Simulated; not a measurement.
**SiNH₅ (singlet): RPA-PBE over a scan of the distance N1–H4 along a hydrogen transfer, cc-pVDZ**

How well do these functionals follow the top wave-function level for SiNH₅ (singlet) over a scan of the distance N1–H4 along a hydrogen transfer?

Program: an electronic-structure code, Gaussian basis. Level of theory: cc-pVDZ, all electrons in the functionals, frozen cores in the correlation of double hybrids and RPA. These are calculated values, not measurements.

The runs, in order: RPA-PBE, at 0.942 Å; 1.012 Å; 1.067 Å; 1.121 Å; 1.176 Å; 1.230 Å; 1.284 Å; 1.339 Å; 1.393 Å.

3 further runs of the same task are left out: 2 that didn't finish, 1 set aside as unsound or not needed.

## 1. The system

The geometry derives from fragments relaxed apart (PBE0/def2-TZVP) and kept rigid, so it is no stationary point. A hydrogen atom is moved between rigid fragments.

7 atoms, charge 0, spin multiplicity 1.

Atoms are counted from 1 here; the program's logs count them from 0.

Bond lengths: N1–H2 1.012 Å, N1–H3 1.012 Å, N1–H4 1.012 Å, Si5–H6 1.526 Å, Si5–H7 1.526 Å. Angles: H2–N1–H3 107.1°, H2–N1–H4 107.1°, H3–N1–H4 107.1°, H6–Si5–H7 91.2°.

Coordinates:

```xyz
7
H5NSi
N    -1.84445    0.02530   -0.01883
H    -2.14173    0.99313   -0.01883
H    -2.14173   -0.37700    0.86143
H    -0.83199    0.02530   -0.01883
Si    0.98855    0.02530   -0.01883
H     1.60073   -0.84898    1.07119
H     1.60073   -0.84898   -1.10884
```

No dispersion term is added.

The geometry shown and the zero of energy belong to the point 1.012 Å. The yardstick, UCCSD(T), and other wave-function levels (R restricted, U unrestricted, valence and pair active spaces) come from earlier runs.

## 2. RPA-PBE, 0.942 Å

Input file in.yaml:

```yaml
crystal:
  periodic: [false, false, false]
  atoms:
    - {symbol: N, position_ang: [-1.842945, 0.025300, -0.018825]}
    - {symbol: H, position_ang: [-2.140225, 0.993134, -0.018825]}
    - {symbol: H, position_ang: [-2.140224, -0.376999, 0.861435]}
    - {symbol: H, position_ang: [-0.900945, 0.025300, -0.018825]}
    - {symbol: Si, position_ang: [0.990055, 0.025300, -0.018825]}
    - {symbol: H, position_ang: [1.602236, -0.848984, 1.071187]}
    - {symbol: H, position_ang: [1.602235, -0.848984, -1.108837]}
basis:
  gaussian: {orbitals: cc-pVDZ}
magnetization: {spin_polarized: true, initial_magnetization: 0}
hamiltonian: {xc: {name: PBE}}
correlation: {method: rpa, electrons: outside_noble_gas}
```

Command:

```console
> dft run in.yaml --threads 1 --pin off --events-out ev --progress --plain --max-ram 2393MiB
```

The log of the run:

```text
Functional definition: PBE
  name "PBE"
  cite "Perdew, Burke & Ernzerhof, Phys. Rev. Lett. 77, 3865 (1996) doi:10.1103/PhysRevLett.77.3865"
  parent pbe
  parameter kappa = 0.804
  parameter beta = 0.06672455060314922
  exchange = pbe_x(kappa = kappa, mu = beta*pi^2/3)
  correlation = pbe_c(beta = beta)
533 factors; integrals over basis functions are off by at most 1.3e-3 eV
mean field evaluation 1: about -9431.8969 eV, gradient 4.3e1 eV
mean field evaluation 2: about -9431.8928 eV, gradient 4.3e1 eV
mean field evaluation 4: about -9437.3959 eV, gradient 1.7e1 eV
mean field evaluation 8: about -9439.7816 eV, gradient 7.4e-2 eV
mean field evaluation 16: about -9439.7806 eV, gradient 1.1e-5 eV
mean field evaluation 32: about -9414.1150 eV, gradient 2.6e1 eV
mean field -9439.78055173 eV, -346.9055367631 hartree, gradient 2.2e-6 eV, S^2 0.000000; 4 other end points of the search recorded, 0 dependent functions left out
6 core orbitals not correlated: weight in the atoms' cores, before any rotation towards them, 1.000 or more for the frozen orbitals, at most 0.000 for the correlated occupied ones
reference -9419.47160625 eV, -346.1591967825 hartree; 7, 7 occupied and 44, 44 virtual orbitals, 533 factors
Total energy: -9433.38077319 eV, -346.6703492394 hartree
```

Run time: 3.1 s. Hardware: 1 thread of Arm Neoverse V2, shared host.

From the report: ⟨S²⟩ of the determinant 0.000 (pure singlet: 0.00).

## 3. RPA-PBE, 1.012 Å

Input file in.yaml:

```yaml
crystal:
  periodic: [false, false, false]
  atoms:
    - {symbol: N, position_ang: [-1.844452, 0.025300, -0.018825]}
    - {symbol: H, position_ang: [-2.141731, 0.993134, -0.018825]}
    - {symbol: H, position_ang: [-2.141731, -0.376999, 0.861435]}
    - {symbol: H, position_ang: [-0.831991, 0.025300, -0.018825]}
    - {symbol: Si, position_ang: [0.988548, 0.025300, -0.018825]}
    - {symbol: H, position_ang: [1.600729, -0.848984, 1.071187]}
    - {symbol: H, position_ang: [1.600729, -0.848984, -1.108837]}
basis:
  gaussian: {orbitals: cc-pVDZ}
magnetization: {spin_polarized: true, initial_magnetization: 0}
hamiltonian: {xc: {name: PBE}}
correlation: {method: rpa, electrons: outside_noble_gas}
```

Same command.

The log of the run, cut to the lines that bear on the results:

```text
Functional definition: PBE
  name "PBE"
  cite "Perdew, Burke & Ernzerhof, Phys. Rev. Lett. 77, 3865 (1996) doi:10.1103/PhysRevLett.77.3865"
  parent pbe
[...]
533 factors; integrals over basis functions are off by at most 1.3e-3 eV
[...]
mean field -9439.95739969 eV, -346.9120358058 hartree, gradient 2.5e-6 eV, S^2 0.000000; 5 other end points of the search recorded, 0 dependent functions left out
6 core orbitals not correlated: weight in the atoms' cores, before any rotation towards them, 1.000 or more for the frozen orbitals, at most 0.000 for the correlated occupied ones
reference -9419.45638671 eV, -346.1586374748 hartree; 7, 7 occupied and 44, 44 virtual orbitals, 533 factors
Total energy: -9433.51512597 eV, -346.6752866130 hartree
```

It took 3.7 s on 1 thread of Arm Neoverse V2, shared host.

From the report: ⟨S²⟩ of the determinant 0.000 (pure singlet: 0.00).

## 4. RPA-PBE, 1.067 Å

Input file in.yaml:

```yaml
crystal:
  periodic: [false, false, false]
  atoms:
    - {symbol: N, position_ang: [-1.845618, 0.025300, -0.018825]}
    - {symbol: H, position_ang: [-2.142898, 0.993134, -0.018825]}
    - {symbol: H, position_ang: [-2.142897, -0.376999, 0.861435]}
    - {symbol: H, position_ang: [-0.778618, 0.025300, -0.018825]}
    - {symbol: Si, position_ang: [0.987382, 0.025300, -0.018825]}
    - {symbol: H, position_ang: [1.599562, -0.848984, 1.071187]}
    - {symbol: H, position_ang: [1.599562, -0.848984, -1.108837]}
basis:
  gaussian: {orbitals: cc-pVDZ}
magnetization: {spin_polarized: true, initial_magnetization: 0}
hamiltonian: {xc: {name: PBE}}
correlation: {method: rpa, electrons: outside_noble_gas}
```

Launched as before.

The log of the run, cut to the lines that bear on the results:

```text
Functional definition: PBE
  name "PBE"
  cite "Perdew, Burke & Ernzerhof, Phys. Rev. Lett. 77, 3865 (1996) doi:10.1103/PhysRevLett.77.3865"
  parent pbe
[...]
532 factors; integrals over basis functions are off by at most 1.4e-3 eV
[...]
mean field -9439.94060492 eV, -346.9114186093 hartree, gradient 2.4e-6 eV, S^2 0.000000; 5 other end points of the search recorded, 0 dependent functions left out
6 core orbitals not correlated: weight in the atoms' cores, before any rotation towards them, 1.000 or more for the frozen orbitals, at most 0.000 for the correlated occupied ones
reference -9419.27716125 eV, -346.1520510607 hartree; 7, 7 occupied and 44, 44 virtual orbitals, 532 factors
Total energy: -9433.46317463 eV, -346.6733774367 hartree
```

It took 3.7 s on 1 thread of Arm Neoverse V2, shared host.

From the report: ⟨S²⟩ of the determinant 0.000 (pure singlet: 0.00).

From 1.012 Å: +0.052 eV.

## 5. RPA-PBE, 1.121 Å

Input file in.yaml:

```yaml
crystal:
  periodic: [false, false, false]
  atoms:
    - {symbol: N, position_ang: [-1.846773, 0.025300, -0.018825]}
    - {symbol: H, position_ang: [-2.144053, 0.993134, -0.018825]}
    - {symbol: H, position_ang: [-2.144052, -0.376999, 0.861435]}
    - {symbol: H, position_ang: [-0.725773, 0.025300, -0.018825]}
    - {symbol: Si, position_ang: [0.986227, 0.025300, -0.018825]}
    - {symbol: H, position_ang: [1.598408, -0.848984, 1.071187]}
    - {symbol: H, position_ang: [1.598407, -0.848984, -1.108837]}
basis:
  gaussian: {orbitals: cc-pVDZ}
magnetization: {spin_polarized: true, initial_magnetization: 0}
hamiltonian: {xc: {name: PBE}}
correlation: {method: rpa, electrons: outside_noble_gas}
```

Launched as before.

The log of the run, cut to the lines that bear on the results:

```text
Functional definition: PBE
  name "PBE"
  cite "Perdew, Burke & Ernzerhof, Phys. Rev. Lett. 77, 3865 (1996) doi:10.1103/PhysRevLett.77.3865"
  parent pbe
[...]
534 factors; integrals over basis functions are off by at most 1.3e-3 eV
[...]
mean field -9439.83778713 eV, -346.9076401251 hartree, gradient 3.5e-6 eV, S^2 0.000000; 6 other end points of the search recorded, 0 dependent functions left out
6 core orbitals not correlated: weight in the atoms' cores, before any rotation towards them, 1.000 or more for the frozen orbitals, at most 0.000 for the correlated occupied ones
reference -9419.00438715 eV, -346.1420267974 hartree; 7, 7 occupied and 44, 44 virtual orbitals, 534 factors
Total energy: -9433.32740068 eV, -346.6683878361 hartree
```

Run time: 4.8 s. Hardware: 1 thread of Arm Neoverse V2, shared host.

From the report: ⟨S²⟩ of the determinant 0.000 (pure singlet: 0.00).

From 1.012 Å: +0.188 eV.

## 6. RPA-PBE, 1.176 Å

Input file in.yaml:

```yaml
crystal:
  periodic: [false, false, false]
  atoms:
    - {symbol: N, position_ang: [-1.847949, 0.025300, -0.018825]}
    - {symbol: H, position_ang: [-2.145229, 0.993134, -0.018825]}
    - {symbol: H, position_ang: [-2.145228, -0.376999, 0.861435]}
    - {symbol: H, position_ang: [-0.671949, 0.025300, -0.018825]}
    - {symbol: Si, position_ang: [0.985051, 0.025300, -0.018825]}
    - {symbol: H, position_ang: [1.597231, -0.848984, 1.071187]}
    - {symbol: H, position_ang: [1.597231, -0.848984, -1.108837]}
basis:
  gaussian: {orbitals: cc-pVDZ}
magnetization: {spin_polarized: true, initial_magnetization: 0}
hamiltonian: {xc: {name: PBE}}
correlation: {method: rpa, electrons: outside_noble_gas}
```

Same command.

The log of the run, cut to the lines that bear on the results:

```text
Functional definition: PBE
  name "PBE"
  cite "Perdew, Burke & Ernzerhof, Phys. Rev. Lett. 77, 3865 (1996) doi:10.1103/PhysRevLett.77.3865"
  parent pbe
[...]
534 factors; integrals over basis functions are off by at most 1.3e-3 eV
[...]
mean field -9439.67396807 eV, -346.9016198858 hartree, gradient 2.6e-6 eV, S^2 0.000000; 4 other end points of the search recorded, 0 dependent functions left out
6 core orbitals not correlated: weight in the atoms' cores, before any rotation towards them, 1.000 or more for the frozen orbitals, at most 0.000 for the correlated occupied ones
reference -9418.66164679 eV, -346.1294313213 hartree; 7, 7 occupied and 44, 44 virtual orbitals, 534 factors
Total energy: -9433.13568113 eV, -346.6613422727 hartree
```

Wall time 3.5 s (1 thread of Arm Neoverse V2, shared host).

From the report: ⟨S²⟩ of the determinant 0.000 (pure singlet: 0.00).

From 1.012 Å: +0.379 eV.

## 7. RPA-PBE, 1.230 Å

Input file in.yaml:

```yaml
crystal:
  periodic: [false, false, false]
  atoms:
    - {symbol: N, position_ang: [-1.849104, 0.025300, -0.018825]}
    - {symbol: H, position_ang: [-2.146384, 0.993134, -0.018825]}
    - {symbol: H, position_ang: [-2.146383, -0.376999, 0.861435]}
    - {symbol: H, position_ang: [-0.619104, 0.025300, -0.018825]}
    - {symbol: Si, position_ang: [0.983896, 0.025300, -0.018825]}
    - {symbol: H, position_ang: [1.596076, -0.848984, 1.071187]}
    - {symbol: H, position_ang: [1.596076, -0.848984, -1.108837]}
basis:
  gaussian: {orbitals: cc-pVDZ}
magnetization: {spin_polarized: true, initial_magnetization: 0}
hamiltonian: {xc: {name: PBE}}
correlation: {method: rpa, electrons: outside_noble_gas}
```

Same command.

The log of the run, cut to the lines that bear on the results:

```text
Functional definition: PBE
  name "PBE"
  cite "Perdew, Burke & Ernzerhof, Phys. Rev. Lett. 77, 3865 (1996) doi:10.1103/PhysRevLett.77.3865"
  parent pbe
[...]
534 factors; integrals over basis functions are off by at most 1.3e-3 eV
[...]
mean field -9439.47358846 eV, -346.8942560709 hartree, gradient 6.6e-6 eV, S^2 0.000000; 4 other end points of the search recorded, 0 dependent functions left out
6 core orbitals not correlated: weight in the atoms' cores, before any rotation towards them, 1.000 or more for the frozen orbitals, at most 0.000 for the correlated occupied ones
reference -9418.28416238 eV, -346.1155590251 hartree; 7, 7 occupied and 44, 44 virtual orbitals, 534 factors
Total energy: -9432.91697338 eV, -346.6533049110 hartree
```

Run time: 4.6 s. Hardware: 1 thread of Arm Neoverse V2, shared host.

From the report: ⟨S²⟩ of the determinant 0.000 (pure singlet: 0.00).

From 1.012 Å: +0.598 eV.

## 8. RPA-PBE, 1.284 Å

Input file in.yaml:

```yaml
crystal:
  periodic: [false, false, false]
  atoms:
    - {symbol: N, position_ang: [-1.850259, 0.025300, -0.018825]}
    - {symbol: H, position_ang: [-2.147538, 0.993134, -0.018825]}
    - {symbol: H, position_ang: [-2.147538, -0.376999, 0.861435]}
    - {symbol: H, position_ang: [-0.566259, 0.025300, -0.018825]}
    - {symbol: Si, position_ang: [0.982741, 0.025300, -0.018825]}
    - {symbol: H, position_ang: [1.594922, -0.848984, 1.071187]}
    - {symbol: H, position_ang: [1.594922, -0.848984, -1.108837]}
basis:
  gaussian: {orbitals: cc-pVDZ}
magnetization: {spin_polarized: true, initial_magnetization: 0}
hamiltonian: {xc: {name: PBE}}
correlation: {method: rpa, electrons: outside_noble_gas}
```

The command is unchanged.

The log of the run, cut to the lines that bear on the results:

```text
Functional definition: PBE
  name "PBE"
  cite "Perdew, Burke & Ernzerhof, Phys. Rev. Lett. 77, 3865 (1996) doi:10.1103/PhysRevLett.77.3865"
  parent pbe
[...]
534 factors; integrals over basis functions are off by at most 1.3e-3 eV
[...]
mean field -9439.24566249 eV, -346.8858799460 hartree, gradient 1.1e-6 eV, S^2 0.079733; 6 other end points of the search recorded, 0 dependent functions left out
6 core orbitals not correlated: weight in the atoms' cores, before any rotation towards them, 1.000 or more for the frozen orbitals, at most 0.000 for the correlated occupied ones
reference -9417.97113686 eV, -346.1040555493 hartree; 7, 7 occupied and 44, 44 virtual orbitals, 534 factors
Total energy: -9432.65632898 eV, -346.6437264059 hartree
```

Run time: 7 s. Hardware: 1 thread of Arm Neoverse V2, shared host.

From the report: ⟨S²⟩ of the determinant 0.080 (pure singlet: 0.00).

From 1.012 Å: +0.859 eV.

## 9. RPA-PBE, 1.339 Å

Input file in.yaml:

```yaml
crystal:
  periodic: [false, false, false]
  atoms:
    - {symbol: N, position_ang: [-1.851435, 0.025300, -0.018825]}
    - {symbol: H, position_ang: [-2.148715, 0.993134, -0.018825]}
    - {symbol: H, position_ang: [-2.148714, -0.376999, 0.861435]}
    - {symbol: H, position_ang: [-0.512435, 0.025300, -0.018825]}
    - {symbol: Si, position_ang: [0.981565, 0.025300, -0.018825]}
    - {symbol: H, position_ang: [1.593745, -0.848984, 1.071187]}
    - {symbol: H, position_ang: [1.593745, -0.848984, -1.108837]}
basis:
  gaussian: {orbitals: cc-pVDZ}
magnetization: {spin_polarized: true, initial_magnetization: 0}
hamiltonian: {xc: {name: PBE}}
correlation: {method: rpa, electrons: outside_noble_gas}
```

Same command.

The log of the run, cut to the lines that bear on the results:

```text
Functional definition: PBE
  name "PBE"
  cite "Perdew, Burke & Ernzerhof, Phys. Rev. Lett. 77, 3865 (1996) doi:10.1103/PhysRevLett.77.3865"
  parent pbe
[...]
534 factors; integrals over basis functions are off by at most 1.3e-3 eV
[...]
mean field -9438.99885958 eV, -346.8768101063 hartree, gradient 1.4e-6 eV, S^2 0.238789; 6 other end points of the search recorded, 0 dependent functions left out
6 core orbitals not correlated: weight in the atoms' cores, before any rotation towards them, 1.000 or more for the frozen orbitals, at most 0.000 for the correlated occupied ones
reference -9417.78787480 eV, -346.0973207931 hartree; 7, 7 occupied and 44, 44 virtual orbitals, 534 factors
Total energy: -9432.36911159 eV, -346.6331713615 hartree
```

Wall time 4.7 s (1 thread of Arm Neoverse V2, shared host).

From the report: ⟨S²⟩ of the determinant 0.239 (pure singlet: 0.00).

From 1.012 Å: +1.146 eV.

## 10. RPA-PBE, 1.393 Å

Input file in.yaml:

```yaml
crystal:
  periodic: [false, false, false]
  atoms:
    - {symbol: N, position_ang: [-1.852590, 0.025300, -0.018825]}
    - {symbol: H, position_ang: [-2.149869, 0.993134, -0.018825]}
    - {symbol: H, position_ang: [-2.149869, -0.376999, 0.861435]}
    - {symbol: H, position_ang: [-0.459590, 0.025300, -0.018825]}
    - {symbol: Si, position_ang: [0.980410, 0.025300, -0.018825]}
    - {symbol: H, position_ang: [1.592591, -0.848984, 1.071187]}
    - {symbol: H, position_ang: [1.592591, -0.848984, -1.108837]}
basis:
  gaussian: {orbitals: cc-pVDZ}
magnetization: {spin_polarized: true, initial_magnetization: 0}
hamiltonian: {xc: {name: PBE}}
correlation: {method: rpa, electrons: outside_noble_gas}
```

The command is unchanged.

The log of the run, cut to the lines that bear on the results:

```text
Functional definition: PBE
  name "PBE"
  cite "Perdew, Burke & Ernzerhof, Phys. Rev. Lett. 77, 3865 (1996) doi:10.1103/PhysRevLett.77.3865"
  parent pbe
[...]
534 factors; integrals over basis functions are off by at most 1.3e-3 eV
[...]
mean field -9438.74288291 eV, -346.8674031374 hartree, gradient 4.6e-6 eV, S^2 0.384230; 5 other end points of the search recorded, 0 dependent functions left out
6 core orbitals not correlated: weight in the atoms' cores, before any rotation towards them, 1.000 or more for the frozen orbitals, at most 0.000 for the correlated occupied ones
reference -9417.66929526 eV, -346.0929630753 hartree; 7, 7 occupied and 44, 44 virtual orbitals, 534 factors
Total energy: -9432.09547899 eV, -346.6231155489 hartree
```

It took 5 s on 1 thread of Arm Neoverse V2, shared host.

From the report: ⟨S²⟩ of the determinant 0.384 (pure singlet: 0.00).

From 1.012 Å: +1.420 eV.

## 11. Against the wave-function levels

No level is safe as a reference over these points; UCCSD(T) serves as a yardstick only. It comes from earlier runs at the same points. Energies in eV, counted from 1.012 Å; blanks weren't run or aren't comparable.

```tsv
level	0.942 Å	1.012 Å	1.067 Å	1.121 Å	1.176 Å	1.230 Å	1.284 Å	1.339 Å	1.393 Å
UCCSD(T)	0.098	0.000	0.079	0.248	0.484	0.753	1.033	1.303	1.543
RPA-PBE	0.134	0.000	0.052	0.188	0.379	0.598	0.859	1.146	1.420
```

Largest miss and mean time a point (UCCSD(T) took 9.1 s a point; shared hosts):

```tsv
level	largest miss (eV)	where	time a point
RPA-PBE	-0.175	1.284 Å	4.4 s
```

## 12. Results

| quantity | value |
| --- | --- |
| span of the UCCSD(T) curve | 1.543 eV |
| largest miss, RPA-PBE | -0.175 eV (1.284 Å) |

In words: RPA-PBE strays by up to 0.175 eV, at 1.284 Å. RPA-PBE clearly breaks the spin symmetry at some points (⟨S²⟩ up to 0.38 above the pure value), so energy there is bought with a mixed spin. Functionals and the yardstick converge differently with the basis, so part of each miss in cc-pVDZ is the basis. The yardstick itself may be off where one determinant is a poor start.
